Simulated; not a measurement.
# BH2OS radical (SMILES [BH]SO): one structure at several levels

Aim: energy, forces and dipole at a structure displaced at random from a GFN2-xTB minimum, from CCSD(T) and from density functionals.

Method: single points in def2-TZVPP; program: unnamed code, Gaussian basis.

Cores are frozen in the correlated methods. Orbitals are unrestricted.

**1. Starting geometry**

SMILES `[BH]SO`, 5 atoms, charge 0, spin multiplicity 2.

Atoms are counted from 1 here; the program's logs count them from 0.

Bond lengths: B1–S2 1.645 Å, B1–H4 1.068 Å, S2–O3 1.838 Å, O3–H5 1.073 Å. Angles: S2–B1–H4 163.2°, B1–S2–O3 94.7°, S2–O3–H5 111.6°.

As a file:

```
atom     x (Å)     y (Å)     z (Å)
  B1  -1.12130  -0.01520  -0.41330
  S2  -0.17160  -0.48910   0.84410
  O3   1.37690   0.19550   0.12760
  H4  -1.96250   0.24460  -1.01850
  H5   2.21900   0.02570   0.77010
```

**2. CCSD(T)/def2-TZVPP**

File run/in.yaml:

```yaml
crystal:
  periodic: [false, false, false]
  atoms:
    - {symbol: B, position_ang: [-1.121300, -0.015200, -0.413300]}
    - {symbol: S, position_ang: [-0.171600, -0.489100, 0.844100]}
    - {symbol: O, position_ang: [1.376900, 0.195500, 0.127600]}
    - {symbol: H, position_ang: [-1.962500, 0.244600, -1.018500]}
    - {symbol: H, position_ang: [2.219000, 0.025700, 0.770100]}
basis:
  gaussian: {orbitals: def2-TZVPP}
magnetization: {spin_polarized: true, initial_magnetization: 1}
correlation: {method: ccsd_t}
scf: {omitted_lower_state_checks: [cluster_reference]}
output: {forces: true}
```

No record of the launch command was kept for these runs.

Standard output:

```text
Functional definition: HF
  name "HF"
  cite "Fock, Z. Phys. 61, 126 (1930) doi:10.1007/BF01340294"
  parent pbe
  exchange = exact_x
  correlation = 0
these checks for a lower state are left out or cut short: cluster_reference
789 factors; integrals over basis functions are off by at most 8.7e-4 eV
mean field evaluation 1: about -13553.1945 eV, gradient 2.4e1 eV
mean field evaluation 2: about -13553.2036 eV, gradient 2.4e1 eV
mean field evaluation 4: about -13556.0337 eV, gradient 2.8e0 eV
mean field evaluation 8: about -13556.2942 eV, gradient 3.1e-1 eV
mean field evaluation 16: about -13556.2989 eV, gradient 3.0e-6 eV
mean field -13556.29894032 eV, -498.1847972675 hartree, gradient 3.0e-6 eV, S^2 0.826548; 1 other end points of the search recorded, 0 dependent functions left out
7 core orbitals not correlated: weight in the atoms' cores, before any rotation towards them, 1.000 or more for the frozen orbitals, at most 0.000 for the correlated occupied ones
reference -13556.29894032 eV, -498.1847972675 hartree; 9, 8 occupied and 116, 117 virtual orbitals, 789 factors
second order -13.77757841 eV of doubles, -0.00000000 eV of singles
cycle   1  -13.96492883 eV  change   -1.9e-1 eV  update   1.1e-1
cycle   2  -14.42163566 eV  change   -4.6e-1 eV  update   3.9e-2
cycle   3  -14.56507977 eV  change   -1.4e-1 eV  update   2.7e-2
cycle   4  -14.56743663 eV  change   -2.4e-3 eV  update   1.2e-2
cycle   5  -14.56614895 eV  change    1.3e-3 eV  update   6.3e-3
cycle   6  -14.56784087 eV  change   -1.7e-3 eV  update   2.1e-3
cycle   7  -14.56782337 eV  change    1.7e-5 eV  update   1.2e-3
cycle   8  -14.56779949 eV  change    2.4e-5 eV  update   5.3e-4
cycle   9  -14.56790401 eV  change   -1.0e-4 eV  update   2.9e-4
cycle  10  -14.56772790 eV  change    1.8e-4 eV  update   1.2e-4
cycle  11  -14.56776747 eV  change   -4.0e-5 eV  update   6.2e-5
cycle  12  -14.56776991 eV  change   -2.4e-6 eV  update   3.2e-5
cycle  13  -14.56778224 eV  change   -1.2e-5 eV  update   2.0e-5
cycle  14  -14.56779169 eV  change   -9.4e-6 eV  update   1.0e-5
cycle  15  -14.56778745 eV  change    4.2e-6 eV  update   5.5e-6
cycle  16  -14.56778510 eV  change    2.4e-6 eV  update   3.1e-6
cycle  17  -14.56778548 eV  change   -3.9e-7 eV  update   1.5e-6
cycle  18  -14.56778524 eV  change    2.4e-7 eV  update   9.4e-7
cycle  19  -14.56778529 eV  change   -4.2e-8 eV  update   5.4e-7
perturbative correction -0.70318066 eV, -0.0258414125 hartree
the calculation of the forces begins
working
Total energy: -13571.56990627 eV, -498.7459949149 hartree
Atom 0 at    -1.121300    -0.015200    -0.413300 Å, force     1.978970    -0.858146     2.242043 eV/Å
Atom 1 at    -0.171600    -0.489100     0.844100 Å, force     1.072455     0.336192    -0.404214 eV/Å
Atom 2 at     1.376900     0.195500     0.127600 Å, force     2.807281    -0.627291     2.231127 eV/Å
Atom 3 at    -1.962500     0.244600    -1.018500 Å, force    -2.763388     0.801692    -2.218817 eV/Å
Atom 4 at     2.219000     0.025700     0.770100 Å, force    -3.095318     0.347553    -1.850140 eV/Å
Dipole moment:    -0.055186    -0.086760     0.141343 e Å
Checks for a lower state left out: cluster_reference
```

Run time: 99 s. Hardware: 4 threads, shared host; peak memory 2.7 GiB.

**3. PBE0-D4/def2-TZVPP**

Edit run/in.yaml of step 2 so:

```diff
@@ -11,4 +11,3 @@
 magnetization: {spin_polarized: true, initial_magnetization: 1}
-correlation: {method: ccsd_t}
-scf: {omitted_lower_state_checks: [cluster_reference]}
-output: {forces: true}
+hamiltonian: {xc: pbe0, dispersion: d4}
+output: {forces: true, orbitals: {seedname: orbitals}}
```

Standard output:

```text
Functional definition: PBE0
  name "PBE0"
  cite "Adamo & Barone, J. Chem. Phys. 110, 6158 (1999) doi:10.1063/1.478522"
  cite "Perdew, Burke & Ernzerhof, Phys. Rev. Lett. 77, 3865 (1996) doi:10.1103/PhysRevLett.77.3865"
[... 1 set-up line as earlier in the session ...]
  parameter a = 0.25
  parameter kappa = 0.804
  parameter beta = 0.06672455060314922
  exchange = (1 - a)*pbe_x(kappa = kappa, mu = beta*pi^2/3) + a*exact_x
  correlation = pbe_c(beta = beta)
753 factors; their error is unknown
mean field evaluation 1: about -13578.5635 eV, gradient 3.4e1 eV
mean field evaluation 2: about -13564.4685 eV, gradient 6.8e1 eV
mean field evaluation 4: about -13582.8271 eV, gradient 5.0e0 eV
mean field evaluation 8: about -13582.9658 eV, gradient 1.4e-1 eV
mean field evaluation 16: about -13582.9800 eV, gradient 2.9e-4 eV
mean field -13582.98002190 eV, -499.1653089301 hartree, gradient 6.6e-5 eV, S^2 0.761666; 0 other end points of the search recorded, 0 dependent functions left out
the calculation of the forces begins
reference -13582.98005078 eV, -499.1653099915 hartree; 16, 15 occupied and 116, 117 virtual orbitals, 753 factors
Total energy: -13583.04526446 eV, -499.1677065503 hartree
Atom 0 at    -1.121300    -0.015200    -0.413300 Å, force     2.170050    -0.954335     2.491711 eV/Å
Atom 1 at    -0.171600    -0.489100     0.844100 Å, force     1.134071     0.547263    -0.782214 eV/Å
Atom 2 at     1.376900     0.195500     0.127600 Å, force     2.679279    -0.800722     2.511713 eV/Å
Atom 3 at    -1.962500     0.244600    -1.018500 Å, force    -2.805977     0.809669    -2.243556 eV/Å
Atom 4 at     2.219000     0.025700     0.770100 Å, force    -3.177424     0.398126    -1.977654 eV/Å
Dipole moment:    -0.051433    -0.079027     0.127473 e Å
```

It took 1.5 s on 4 threads, shared host; peak memory 0.24 GiB.

**4. wB97M-V/def2-TZVPP**

Edit run/in.yaml of step 3 so:

```diff
@@ -11,3 +11,3 @@
 magnetization: {spin_polarized: true, initial_magnetization: 1}
-hamiltonian: {xc: pbe0, dispersion: d4}
-output: {forces: true, orbitals: {seedname: orbitals}}
+hamiltonian: {xc: {name: wB97M-V}}
+output: {forces: true}
```

The log in run was not kept; the run's report gives a total energy of -13588.322998 eV.

It took 4.7 s on 4 threads, shared host; peak memory 0.36 GiB.

**5. r2SCAN-D4/def2-TZVPP**

Edit run/in.yaml of step 4 so:

```diff
@@ -11,3 +11,3 @@
 magnetization: {spin_polarized: true, initial_magnetization: 1}
-hamiltonian: {xc: {name: wB97M-V}}
+hamiltonian: {xc: r2scan, dispersion: d4}
 output: {forces: true}
```

The log in run was not kept; the run's report gives a total energy of -13587.924324 eV.

Wall time 2.5 s (4 threads, shared host); peak memory 0.19 GiB.

**6. PBE-D4/def2-TZVPP**

Edit run/in.yaml of step 5 so:

```diff
@@ -11,3 +11,3 @@
 magnetization: {spin_polarized: true, initial_magnetization: 1}
-hamiltonian: {xc: r2scan, dispersion: d4}
+hamiltonian: {xc: pbe, dispersion: d4}
 output: {forces: true}
```

Standard output:

```text
Functional definition: PBE
  name "PBE"
[... 4 set-up lines as earlier in the session ...]
  exchange = pbe_x(kappa = kappa, mu = beta*pi^2/3)
[... 1 set-up line as earlier in the session ...]
722 factors; their error is unknown
mean field evaluation 1: about -13574.9823 eV, gradient 4.3e1 eV
mean field evaluation 2: about -13512.7836 eV, gradient 1.2e2 eV
mean field evaluation 4: about -13579.9168 eV, gradient 2.1e1 eV
mean field evaluation 8: about -13582.3093 eV, gradient 1.1e-1 eV
mean field evaluation 16: about -13582.3003 eV, gradient 7.6e-4 eV
mean field -13582.30025110 eV, -499.1403278141 hartree, gradient 7.4e-5 eV, S^2 0.755564; 0 other end points of the search recorded, 0 dependent functions left out
the calculation of the forces begins
reference -13582.30028927 eV, -499.1403292170 hartree; 16, 15 occupied and 116, 117 virtual orbitals, 722 factors
Total energy: -13582.37904076 eV, -499.1432232808 hartree
Atom 0 at    -1.121300    -0.015200    -0.413300 Å, force     2.016688    -0.879728     2.216830 eV/Å
Atom 1 at    -0.171600    -0.489100     0.844100 Å, force     0.950982     0.252350    -0.274696 eV/Å
Atom 2 at     1.376900     0.195500     0.127600 Å, force     2.590337    -0.520131     1.950978 eV/Å
Atom 3 at    -1.962500     0.244600    -1.018500 Å, force    -2.898635     0.846588    -2.294664 eV/Å
Atom 4 at     2.219000     0.025700     0.770100 Å, force    -2.659372     0.300921    -1.598448 eV/Å
Dipole moment:    -0.025918    -0.077675     0.138061 e Å
```

It took 1.2 s on 4 threads, shared host; peak memory 0.15 GiB.

**7. SPW92/def2-TZVPP**

Edit run/in.yaml of step 6 so:

```diff
@@ -11,3 +11,3 @@
 magnetization: {spin_polarized: true, initial_magnetization: 1}
-hamiltonian: {xc: pbe, dispersion: d4}
+hamiltonian: {xc: lda}
 output: {forces: true}
```

The log in run was not kept; the run's report gives a total energy of -13530.248520 eV.

Wall time 0.8 s (4 threads, shared host); peak memory 0.14 GiB.

**8. HSE06-D4/def2-TZVPP**

Edit run/in.yaml of step 7 so:

```diff
@@ -11,3 +11,3 @@
 magnetization: {spin_polarized: true, initial_magnetization: 1}
-hamiltonian: {xc: lda}
+hamiltonian: {xc: hse06, dispersion: d4}
 output: {forces: true}
```

The log in run was not kept; the run's report gives a total energy of -13582.706707 eV.

Run time: 1.6 s. Hardware: 4 threads, shared host; peak memory 0.25 GiB.

**9. Comparison**

```
   method  RMS force component (eV/Å)  RMS error against CCSD(T) (eV/Å)  angle to CCSD(T) forces (°)  dipole (D)
  CCSD(T)                       1.838                         reference                    reference        0.84
  PBE0-D4                       1.930                             0.174                          4.5        0.76
  wB97M-V                       1.885                             0.175                          5.2        0.82
r2SCAN-D4                       1.837                             0.059                          1.8        0.72
   PBE-D4                       1.745                             0.175                          4.7        0.77
    SPW92                       1.840                             0.317                          9.9        0.82
 HSE06-D4                       1.926                             0.167                          4.4        0.76
```

Energy less the free neutral atoms in their ground states at the same level (atoms from separate runs):

Differences are taken before rounding.

```
      method                    rung  energy less atoms (eV)  from CCSD(T) (eV)
       SPW92                     LDA                 -18.351             -4.066
      PBE-D4                     GGA                 -15.942             -1.657
   r2SCAN-D4                meta-GGA                 -15.458             -1.173
     PBE0-D4                  hybrid                 -15.103             -0.817
    HSE06-D4         screened hybrid                 -15.127             -0.842
     wB97M-V  range-separated hybrid                 -15.128             -0.842
Hartree-Fock            wavefunction                  -9.122             +5.164
         MP2            wavefunction                 -14.690             -0.404
        CCSD            wavefunction                 -13.825             +0.461
     CCSD(T)            wavefunction                 -14.286                  0
```

What each level took, beside its miss in the forces (shared host):

```
   method   time  RMS force error (eV/Å)
  CCSD(T)   99 s                       0
  PBE0-D4  1.5 s                   0.174
  wB97M-V  4.7 s                   0.175
r2SCAN-D4  2.5 s                   0.059
   PBE-D4  1.2 s                   0.175
    SPW92  0.8 s                   0.317
 HSE06-D4  1.6 s                   0.167
```

**10. Results**

| quantity | value |
| --- | --- |
| energy less free atoms, CCSD(T)/def2-TZVPP | -14.286 eV |
| RMS force component | 1.745 to 1.930 eV/Å over the methods |
| RMS force error | PBE0-D4 0.174, wB97M-V 0.175, r2SCAN-D4 0.059, PBE-D4 0.175, SPW92 0.317, HSE06-D4 0.167 eV/Å |
| HOMO and LUMO, PBE0-D4 | -6.17 and -2.79 eV |
| T1 diagnostic | 0.028 |

**Reading.** Against CCSD(T) the functionals' energies less atoms differ by -4.066 to -0.817 eV, PBE-D4 by -1.657 eV. CCSD(T) in triple zeta still lacks some correlation energy of the bonds, so part of these gaps is its own basis error and they don't rank the functionals. The forces of r2SCAN-D4 come nearest to CCSD(T), those of SPW92 are farthest. Frozen-core CCSD(T) forces in triple zeta carry basis errors of their own, and this is one geometry, so small gaps rank nothing.
